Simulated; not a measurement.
Problem. CaS (rock salt, space group No. 225) is relaxed with DFT-PBE with PAW potentials. What lattice parameters of the conventional cell result?

Solution. a = 5.712 Å.

Problem. Is it a metal or does it have a gap at this level?

Solution. A gap of 2.38 eV, indirect.

Measured, for comparison: gap (eV) 4.43 [temperature not stated; as given in David Waroquiers, Aurélien Lherbier, Anna Miglio et al., Physical Review B (2013), arXiv:1302.6756] against 2.38; a (Å) 5.689 [room temperature; as given in M J Lucero, T M Henderson, G E Scuseria, Journal of Physics Condensed Matter (2012), arXiv:1111.4515] against 5.712. The calculation is for a static lattice.

Space group Fm-3m (rock salt). Symmetry was held in the PBE relaxation.

Potentials: the later of the program's two PAW sets.
